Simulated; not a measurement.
# SiH2O (singlet): wave-function methods side by side at distance O2–H4 = 1.784 Å, cc-pVDZ

Aim: climb from Hartree-Fock through coupled cluster and multireference methods for SiH2O (singlet) at one geometry and basis, and see what each rung misses.

The runs use an electronic-structure code, Gaussian basis; cc-pVDZ, core rule «outside noble gas», up to 6 orbitals frozen.

The runs, in order: UHF; CCSD(T) on RHF; CCSD(T) on UHF; BCCD(T) on RHF; CISD; CCSDT(Q) on RHF; CCSDT(Q) on UHF; CCSDTQ on RHF; CASSCF and MRCISD+Q, 2 electrons in 2 orbitals; CASSCF and NEVPT2, 2 electrons in 2 orbitals.

12 further runs of the same task are left out: 12 for a known fault of the program.

### 1 The geometry

The geometry derives from a PBE0/def2-TZVP stationary point (not a proven minimum). One bond is set to the value named and the two fragments are kept rigid.

4 atoms, charge 0, spin multiplicity 1.

Atoms are counted from 1 here; the program's logs count them from 0.

Bond lengths: Si1–O2 1.657 Å, Si1–H3 1.532 Å. Angles: O2–Si1–H3 94.4°.

In the tables R marks a restricted determinant and U an unrestricted one; 'pair' is the active space of 2 electrons in 2 orbitals; energies count from the table's Hartree-Fock row.

### 2 UHF

in.yaml

```yaml
crystal:
  periodic: [false, false, false]
  atoms:
    - {symbol: Si, position_ang: [0.000000, -0.103635, 0.616195]}
    - {symbol: O, position_ang: [0.000000, 0.177019, -1.017311]}
    - {symbol: H, position_ang: [0.000000, 1.381506, 0.990704]}
    - {symbol: H, position_ang: [0.000000, -1.303702, -2.012359]}
basis:
  gaussian: {orbitals: cc-pVDZ}
magnetization: {spin_polarized: true, initial_magnetization: 0}
hamiltonian: {xc: hf}
output: {orbitals: {seedname: orbitals}}
```

Started as:

```sh
dft run in.yaml --threads 1 --pin off --events-out ev --progress --plain --max-ram 5120MiB --backend cpu
```

The program printed:

```text
Functional definition: HF
  name "HF"
  cite "Fock, Z. Phys. 61, 126 (1930) doi:10.1007/BF01340294"
  parent pbe
  exchange = exact_x
  correlation = 0
399 factors; integrals over basis functions are off by at most 1.1e-3 eV
mean field evaluation 1: about -9921.2799 eV, gradient 2.8e1 eV
mean field evaluation 2: about -9921.3079 eV, gradient 2.8e1 eV
mean field evaluation 4: about -9925.4825 eV, gradient 2.5e0 eV
mean field evaluation 8: about -9925.6157 eV, gradient 1.7e-1 eV
mean field evaluation 16: about -9926.0506 eV, gradient 2.7e0 eV
mean field evaluation 32: about -9927.2283 eV, gradient 9.4e-3 eV
mean field evaluation 64: about -9927.2218 eV, gradient 3.8e-1 eV
mean field evaluation 96: about -9927.0336 eV, gradient 1.5e0 eV
mean field evaluation 128: about -9927.2170 eV, gradient 2.4e-1 eV
mean field evaluation 160: about -9925.5170 eV, gradient 9.9e-1 eV
mean field evaluation 192: about -9925.4524 eV, gradient 2.6e0 eV
mean field evaluation 224: about -9923.7013 eV, gradient 1.9e0 eV
mean field evaluation 256: about -9924.4730 eV, gradient 4.0e0 eV
mean field -9927.22849361 eV, -364.8189182230 hartree, gradient 5.7e-6 eV, S^2 0.877623; 7 other end points of the search recorded, 0 dependent functions left out
reference -9927.22849361 eV, -364.8189182230 hartree; 12, 12 occupied and 30, 30 virtual orbitals, 399 factors
Total energy: -9927.22849361 eV, -364.8189182230 hartree
```

Wall time 2.2 s (1 thread of AMD EPYC 7R13, shared host).

From the report: ⟨S²⟩ of the determinant 0.878 (pure singlet: 0.00). The determinant is far from a pure spin state, so its energy mixes those of several spin states (harmless only where they are near-degenerate, as at dissociation).

The unrestricted solution breaks the spin symmetry, so the restricted determinant is unstable here.

### 3 CCSD(T) on RHF

Edit in.yaml of step 2 so:

```diff
@@ -9,4 +9,3 @@
   gaussian: {orbitals: cc-pVDZ}
-magnetization: {spin_polarized: true, initial_magnetization: 0}
-hamiltonian: {xc: hf}
-output: {orbitals: {seedname: orbitals}}
+magnetization: {spin_polarized: false}
+correlation: {method: ccsd_t, electrons: outside_noble_gas}
```

The command is unchanged.

The program printed:

```text
Functional definition: HF
  name "HF"
  cite "Fock, Z. Phys. 61, 126 (1930) doi:10.1007/BF01340294"
  parent pbe
  exchange = exact_x
  correlation = 0
399 factors; integrals over basis functions are off by at most 1.1e-3 eV
mean field evaluation 1: about -9921.3162 eV, gradient 3.9e1 eV
mean field evaluation 2: about -9921.3200 eV, gradient 3.9e1 eV
mean field evaluation 4: about -9925.4853 eV, gradient 3.6e0 eV
mean field evaluation 8: about -9925.6112 eV, gradient 5.4e-1 eV
mean field evaluation 16: about -9920.8811 eV, gradient 4.9e1 eV
mean field evaluation 32: about -9918.3623 eV, gradient 8.7e0 eV
mean field -9925.61734144 eV, -364.7597094727 hartree, gradient 3.2e-6 eV, S^2 0.000000; 1 other end points of the search recorded, 0 dependent functions left out; unrestricted orbitals would lower it
unrestricted determinant -9927.22849356 eV, -364.8189182211 hartree, S^2 0.8779
6 core orbitals not correlated: weight in the atoms' cores, before any rotation towards them, 1.000 or more for the frozen orbitals, at most 0.000 for the correlated occupied ones
reference -9925.61734144 eV, -364.7597094727 hartree; 6, 6 occupied and 30, 30 virtual orbitals, 399 factors
second order -8.49672837 eV of doubles, -0.00000000 eV of singles
cycle   1  -8.53770305 eV  change   -4.1e-2 eV  update   1.3e-1
cycle   2  -9.04753989 eV  change   -5.1e-1 eV  update   5.9e-2
cycle   3  -9.30331063 eV  change   -2.6e-1 eV  update   3.7e-2
cycle   4  -9.28955060 eV  change    1.4e-2 eV  update   1.1e-2
cycle   5  -9.30299626 eV  change   -1.3e-2 eV  update   8.4e-3
cycle   6  -9.30986925 eV  change   -6.9e-3 eV  update   5.2e-3
cycle   7  -9.30922993 eV  change    6.4e-4 eV  update   3.8e-3
cycle   8  -9.31029600 eV  change   -1.1e-3 eV  update   1.4e-3
cycle   9  -9.31051940 eV  change   -2.2e-4 eV  update   5.1e-4
cycle  10  -9.31023262 eV  change    2.9e-4 eV  update   2.4e-4
cycle  11  -9.31035426 eV  change   -1.2e-4 eV  update   1.0e-4
cycle  12  -9.31033625 eV  change    1.8e-5 eV  update   4.3e-5
cycle  13  -9.31040879 eV  change   -7.3e-5 eV  update   2.2e-5
cycle  14  -9.31043151 eV  change   -2.3e-5 eV  update   1.0e-5
cycle  15  -9.31042568 eV  change    5.8e-6 eV  update   4.4e-6
perturbative correction -0.42017975 eV, -0.0154413208 hartree
Total energy: -9935.34794686 eV, -365.1173026264 hartree
```

Wall time 1.2 s (1 thread of AMD EPYC 7R13, shared host).

From the report: correlation -9.7306 eV; T1 0.033; largest double amplitude 0.19.

### 4 CCSD(T) on UHF

Edit in.yaml of step 3 so:

```diff
@@ -9,3 +9,3 @@
   gaussian: {orbitals: cc-pVDZ}
-magnetization: {spin_polarized: false}
+magnetization: {spin_polarized: true, initial_magnetization: 0}
 correlation: {method: ccsd_t, electrons: outside_noble_gas}
```

Same command.

The program printed:

```text
Functional definition: HF
  name "HF"
  cite "Fock, Z. Phys. 61, 126 (1930) doi:10.1007/BF01340294"
  parent pbe
  exchange = exact_x
  correlation = 0
399 factors; integrals over basis functions are off by at most 1.1e-3 eV
mean field evaluation 1: about -9921.2799 eV, gradient 2.8e1 eV
mean field evaluation 2: about -9921.3079 eV, gradient 2.8e1 eV
mean field evaluation 4: about -9925.4825 eV, gradient 2.5e0 eV
mean field evaluation 8: about -9925.6157 eV, gradient 1.7e-1 eV
mean field evaluation 16: about -9926.0507 eV, gradient 2.7e0 eV
mean field evaluation 32: about -9927.2283 eV, gradient 9.4e-3 eV
mean field evaluation 64: about -9927.2280 eV, gradient 2.5e-3 eV
mean field evaluation 96: about -9925.6173 eV, gradient 5.8e-6 eV
mean field evaluation 128: about -9925.9672 eV, gradient 5.8e-3 eV
mean field evaluation 160: about -9927.2280 eV, gradient 7.7e-3 eV
mean field evaluation 192: about -9923.8514 eV, gradient 9.6e-1 eV
mean field evaluation 224: about -9926.2830 eV, gradient 5.8e0 eV
mean field evaluation 256: about -9927.2274 eV, gradient 2.2e-1 eV
mean field evaluation 288: about -9927.2248 eV, gradient 2.6e-1 eV
mean field evaluation 320: about -9925.5414 eV, gradient 4.6e-1 eV
mean field evaluation 352: about -9925.5054 eV, gradient 1.3e-2 eV
mean field evaluation 384: about -9925.9672 eV, gradient 1.0e-3 eV
mean field evaluation 416: about -9924.6721 eV, gradient 1.6e0 eV
mean field evaluation 448: about -9924.6263 eV, gradient 3.8e-2 eV
mean field evaluation 480: about -9923.7865 eV, gradient 8.5e-1 eV
mean field evaluation 512: about -9922.6597 eV, gradient 2.6e0 eV
mean field evaluation 544: about -9925.9708 eV, gradient 1.7e0 eV
mean field evaluation 576: about -9925.9672 eV, gradient 1.2e-3 eV
mean field evaluation 608: about -9924.8325 eV, gradient 1.7e-1 eV
mean field evaluation 640: about -9920.4068 eV, gradient 1.1e1 eV
mean field evaluation 672: about -9923.3546 eV, gradient 4.0e-2 eV
mean field evaluation 704: about -9919.6334 eV, gradient 3.2e0 eV
mean field evaluation 736: about -9920.0865 eV, gradient 6.6e-3 eV
mean field evaluation 768: about -9925.9043 eV, gradient 9.9e-1 eV
mean field evaluation 800: about -9923.7650 eV, gradient 4.8e-2 eV
mean field evaluation 832: about -9923.3547 eV, gradient 1.6e-3 eV
mean field evaluation 864: about -9927.2280 eV, gradient 1.0e-3 eV
mean field evaluation 896: about -9925.5001 eV, gradient 5.6e-1 eV
mean field evaluation 928: about -9924.7609 eV, gradient 8.1e-1 eV
mean field evaluation 960: about -9924.8350 eV, gradient 3.2e-3 eV
mean field evaluation 992: about -9923.7559 eV, gradient 5.4e-1 eV
mean field evaluation 1024: about -9925.6173 eV, gradient 7.7e-2 eV
mean field evaluation 1056: about -9925.5690 eV, gradient 1.1e0 eV
mean field evaluation 1088: about -9926.0522 eV, gradient 2.3e0 eV
mean field evaluation 1120: about -9927.2278 eV, gradient 8.9e-2 eV
mean field evaluation 1152: about -9923.7640 eV, gradient 1.5e-1 eV
mean field evaluation 1184: about -9924.2302 eV, gradient 7.7e0 eV
mean field evaluation 1216: about -9918.6227 eV, gradient 3.3e1 eV
mean field evaluation 1248: about -9925.7799 eV, gradient 3.6e0 eV
mean field evaluation 1280: about -9923.3726 eV, gradient 7.8e-1 eV
mean field evaluation 1312: about -9918.1170 eV, gradient 4.3e0 eV
mean field evaluation 1344: about -9925.5054 eV, gradient 3.2e-3 eV
mean field evaluation 1376: about -9925.5054 eV, gradient 3.5e-4 eV
mean field evaluation 1408: about -9925.5672 eV, gradient 1.2e0 eV
mean field evaluation 1440: about -9925.6972 eV, gradient 3.9e0 eV
mean field evaluation 1472: about -9927.2279 eV, gradient 7.5e-2 eV
mean field evaluation 1504: about -9925.6340 eV, gradient 1.1e0 eV
mean field evaluation 1536: about -9925.6017 eV, gradient 1.2e0 eV
mean field -9927.22849361 eV, -364.8189182230 hartree, gradient 1.1e-6 eV, S^2 0.877621; 24 other end points of the search recorded, 0 dependent functions left out
determinant -9927.22849361 eV, -364.8189182230 hartree, with singles and doubles -9934.79529482 eV, -365.0969930386 hartree
determinant -9925.96719891 eV, -364.7725664976 hartree, with singles and doubles -9933.93096968 eV, -365.0652296756 hartree
determinant -9925.86017117 eV, -364.7686333008 hartree, with singles and doubles -9934.33327180 eV, -365.0800140058 hartree
determinant -9925.50538326 eV, -364.7555950857 hartree, with singles and doubles -9932.37030443 eV, -365.0078762854 hartree
determinant -9924.83502174 eV, -364.7309597542 hartree, with singles and doubles -9931.35565673 eV, -364.9705886702 hartree
determinant -9924.78880357 eV, -364.7292612679 hartree, with singles and doubles -9932.11841042 eV, -364.9986193512 hartree
determinant -9924.62631660 eV, -364.7232899817 hartree, with singles and doubles -9931.99813889 eV, -364.9941994540 hartree
determinant -9923.76505198 eV, -364.6916390906 hartree, with singles and doubles -9930.41047409 eV, -364.9358538486 hartree
determinant -9927.22849361 eV, -364.8189182230 hartree, with singles and doubles -9934.91517684 eV, -365.1013986217 hartree
determinant -9925.86017117 eV, -364.7686333008 hartree, with singles and doubles -9934.63876591 eV, -365.0912407072 hartree
determinant -9927.22795725 eV, -364.8188985122 hartree, with singles and doubles -9934.79657046 eV, -365.0970399172 hartree
determinant -9927.22795725 eV, -364.8188985122 hartree, with singles and doubles -9934.91624674 eV, -365.1014379395 hartree
determinant -9925.61734144 eV, -364.7597094727 hartree, with singles and doubles -9934.92112766 eV, -365.1016173102 hartree
mean field evaluation 1568: about -9927.2280 eV, gradient 2.1e-6 eV
6 core orbitals not correlated: weight in the atoms' cores, before any rotation towards them, 1.000 or more for the frozen orbitals, at most 0.000 for the correlated occupied ones
reference -9927.22795725 eV, -364.8188985122 hartree; 6, 6 occupied and 30, 30 virtual orbitals, 399 factors
second order -6.43981632 eV of doubles, -0.00000000 eV of singles
cycle   1  -7.68829178 eV  change   -2.3e-6 eV  update   3.3e-6
perturbative correction -0.32025545 eV, -0.0117691706 hartree
Total energy: -9935.23650448 eV, -365.1132071943 hartree
```

It took 20 s on 1 thread of AMD EPYC 7R13, shared host.

From the report: ⟨S²⟩ of the determinant 0.848 (pure singlet: 0.00); correlation -8.0085 eV; T1 0.068; largest double amplitude 0.14. The determinant is far from a pure spin state, so its energy mixes those of several spin states (harmless only where they are near-degenerate, as at dissociation).

### 5 BCCD(T) on RHF

Edit in.yaml of step 4 so:

```diff
@@ -9,3 +9,3 @@
   gaussian: {orbitals: cc-pVDZ}
-magnetization: {spin_polarized: true, initial_magnetization: 0}
-correlation: {method: ccsd_t, electrons: outside_noble_gas}
+magnetization: {spin_polarized: false}
+correlation: {method: bccd_t, electrons: outside_noble_gas}
```

Launched as before.

The program printed:

```text
Functional definition: HF
  name "HF"
  cite "Fock, Z. Phys. 61, 126 (1930) doi:10.1007/BF01340294"
  parent pbe
  exchange = exact_x
  correlation = 0
399 factors; integrals over basis functions are off by at most 1.1e-3 eV
mean field evaluation 1: about -9921.3162 eV, gradient 3.9e1 eV
mean field evaluation 2: about -9921.3200 eV, gradient 3.9e1 eV
mean field evaluation 4: about -9925.4853 eV, gradient 3.6e0 eV
mean field evaluation 8: about -9925.6112 eV, gradient 5.4e-1 eV
mean field evaluation 16: about -9920.8811 eV, gradient 4.9e1 eV
mean field evaluation 32: about -9918.3623 eV, gradient 8.7e0 eV
mean field -9925.61734144 eV, -364.7597094727 hartree, gradient 3.2e-6 eV, S^2 0.000000; 1 other end points of the search recorded, 0 dependent functions left out; unrestricted orbitals would lower it
unrestricted determinant -9927.22849356 eV, -364.8189182211 hartree, S^2 0.8779
6 core orbitals not correlated: weight in the atoms' cores, before any rotation towards them, 1.000 or more for the frozen orbitals, at most 0.000 for the correlated occupied ones
reference -9925.61734144 eV, -364.7597094727 hartree; 6, 6 occupied and 30, 30 virtual orbitals, 399 factors
second order -8.49672837 eV of doubles, -0.00000000 eV of singles
cycle   1  -8.55733391 eV  change   -6.1e-2 eV  update   1.3e-1
cycle   2  -9.02947083 eV  change   -4.7e-1 eV  update   6.2e-2
cycle   3  -9.25480848 eV  change   -2.3e-1 eV  update   4.2e-2
cycle   4  -9.26611820 eV  change   -1.1e-2 eV  update   1.7e-2
cycle   5  -9.26270504 eV  change    3.4e-3 eV  update   9.2e-3
cycle   6  -9.27622641 eV  change   -1.4e-2 eV  update   6.1e-3
cycle   7  -9.27453677 eV  change    1.7e-3 eV  update   4.4e-3
cycle   8  -9.27015745 eV  change    4.4e-3 eV  update   1.7e-3
cycle   9  -9.27070117 eV  change   -5.4e-4 eV  update   9.9e-4
cycle  10  -9.27071779 eV  change   -1.7e-5 eV  update   3.4e-4
cycle  11  -9.27055104 eV  change    1.7e-4 eV  update   1.7e-4
cycle  12  -9.27080260 eV  change   -2.5e-4 eV  update   7.1e-5
cycle  13  -9.27075835 eV  change    4.4e-5 eV  update   3.0e-5
cycle  14  -9.27078582 eV  change   -2.7e-5 eV  update   1.8e-5
cycle  15  -9.27081215 eV  change   -2.6e-5 eV  update   1.1e-5
cycle  16  -9.27080346 eV  change    8.7e-6 eV  update   5.6e-6
perturbative correction -0.46261316 eV, -0.0170007202 hartree
Total energy: -9935.35075806 eV, -365.1174059359 hartree
```

Run time: 1.3 s. Hardware: 1 thread of AMD EPYC 7R13, shared host.

From the report: correlation -9.7334 eV; largest double amplitude 0.19.

### 6 CISD

Edit in.yaml of step 5 so:

```diff
@@ -9,3 +9,2 @@
   gaussian: {orbitals: cc-pVDZ}
-magnetization: {spin_polarized: false}
-correlation: {method: bccd_t, electrons: outside_noble_gas}
+correlation: {active_space: {ras: {orbitals: [6, 0, 30], electrons: 12, max_holes: 2, max_particles: 2}, fixed_orbitals: true}}
```

Launched as before.

The program printed:

```text
Functional definition: HF
  name "HF"
  cite "Fock, Z. Phys. 61, 126 (1930) doi:10.1007/BF01340294"
  parent pbe
  exchange = exact_x
  correlation = 0
399 factors; integrals over basis functions are off by at most 1.1e-3 eV
mean field evaluation 1: about -9921.3162 eV, gradient 3.9e1 eV
mean field evaluation 2: about -9921.3200 eV, gradient 3.9e1 eV
mean field evaluation 4: about -9925.4853 eV, gradient 3.6e0 eV
mean field evaluation 8: about -9925.6112 eV, gradient 5.4e-1 eV
mean field evaluation 16: about -9922.9605 eV, gradient 1.1e1 eV
mean field -9925.61734144 eV, -364.7597094727 hartree, gradient 3.2e-6 eV, S^2 0.000000; 1 other end points of the search recorded, 0 dependent functions left out
reference -9925.61734144 eV, -364.7597094727 hartree; 12, 12 occupied and 30, 30 virtual orbitals, 399 factors
state -9933.84398562 eV, -365.0620330703 hartree
Total energy: -9933.84398562 eV, -365.0620330703 hartree
```

Run time: 0.87 s. Hardware: 1 thread of AMD EPYC 7R13, shared host.

From the report: 24,391 determinants.

### 7 CCSDT(Q) on RHF

Edit in.yaml of step 6 so:

```diff
@@ -9,2 +9,3 @@
   gaussian: {orbitals: cc-pVDZ}
-correlation: {active_space: {ras: {orbitals: [6, 0, 30], electrons: 12, max_holes: 2, max_particles: 2}, fixed_orbitals: true}}
+magnetization: {spin_polarized: false}
+correlation: {method: ccsdt_q, electrons: outside_noble_gas}
```

The command is unchanged.

The program printed:

```text
Functional definition: HF
  name "HF"
  cite "Fock, Z. Phys. 61, 126 (1930) doi:10.1007/BF01340294"
  parent pbe
  exchange = exact_x
  correlation = 0
763 factors; integrals over basis functions are off by at most 2.2e-7 eV
mean field evaluation 1: about -9921.3160 eV, gradient 3.9e1 eV
mean field evaluation 2: about -9921.3200 eV, gradient 3.9e1 eV
mean field evaluation 4: about -9925.4855 eV, gradient 3.6e0 eV
mean field evaluation 8: about -9925.6113 eV, gradient 5.4e-1 eV
mean field evaluation 16: about -9920.8810 eV, gradient 4.9e1 eV
mean field evaluation 32: about -9918.3628 eV, gradient 8.7e0 eV
mean field -9925.61745135 eV, -364.7597135118 hartree, gradient 3.5e-6 eV, S^2 0.000000; 1 other end points of the search recorded, 0 dependent functions left out; unrestricted orbitals would lower it
unrestricted determinant -9927.22863072 eV, -364.8189232618 hartree, S^2 0.8778
6 core orbitals not correlated: weight in the atoms' cores, before any rotation towards them, 1.000 or more for the frozen orbitals, at most 0.000 for the correlated occupied ones
reference -9925.61745135 eV, -364.7597135118 hartree; 6, 6 occupied and 30, 30 virtual orbitals, 763 factors
second order -8.49679383 eV of doubles, -0.00000000 eV of singles
cycle   1  -8.53772871 eV  change   -4.1e-2 eV  update   1.4e-1
cycle   2  -9.14577857 eV  change   -6.1e-1 eV  update   8.9e-2
cycle   3  -9.69416266 eV  change   -5.5e-1 eV  update   5.4e-2
cycle   4  -9.69010680 eV  change    4.1e-3 eV  update   2.3e-2
cycle   5  -9.71317905 eV  change   -2.3e-2 eV  update   1.8e-2
cycle   6  -9.74965246 eV  change   -3.6e-2 eV  update   1.2e-2
cycle   7  -9.76772085 eV  change   -1.8e-2 eV  update   1.1e-2
cycle   8  -9.76823030 eV  change   -5.1e-4 eV  update   5.9e-3
cycle   9  -9.76997638 eV  change   -1.7e-3 eV  update   3.1e-3
cycle  10  -9.77212676 eV  change   -2.2e-3 eV  update   1.7e-3
cycle  11  -9.77056788 eV  change    1.6e-3 eV  update   9.2e-4
cycle  12  -9.77003084 eV  change    5.4e-4 eV  update   5.6e-4
cycle  13  -9.77093248 eV  change   -9.0e-4 eV  update   3.1e-4
cycle  14  -9.77101918 eV  change   -8.7e-5 eV  update   1.8e-4
cycle  15  -9.77115808 eV  change   -1.4e-4 eV  update   1.1e-4
cycle  16  -9.77119891 eV  change   -4.1e-5 eV  update   5.7e-5
cycle  17  -9.77119872 eV  change    1.9e-7 eV  update   3.2e-5
cycle  18  -9.77115368 eV  change    4.5e-5 eV  update   1.8e-5
cycle  19  -9.77116590 eV  change   -1.2e-5 eV  update   1.0e-5
cycle  20  -9.77116997 eV  change   -4.1e-6 eV  update   6.4e-6
cycle  21  -9.77117204 eV  change   -2.1e-6 eV  update   3.7e-6
cycle  22  -9.77117149 eV  change    5.5e-7 eV  update   2.1e-6
cycle  23  -9.77117425 eV  change   -2.8e-6 eV  update   1.3e-6
cycle  24  -9.77117416 eV  change    8.7e-8 eV  update   6.6e-7
perturbative correction -0.07461451 eV, -0.0027420326 hartree
Total energy: -9935.46324002 eV, -365.1215395718 hartree
```

Wall time 8 s (1 thread of AMD EPYC 7R13, shared host).

From the report: correlation -9.8458 eV; T1 0.047; largest double amplitude 0.21.

[end of part 1 of 2]
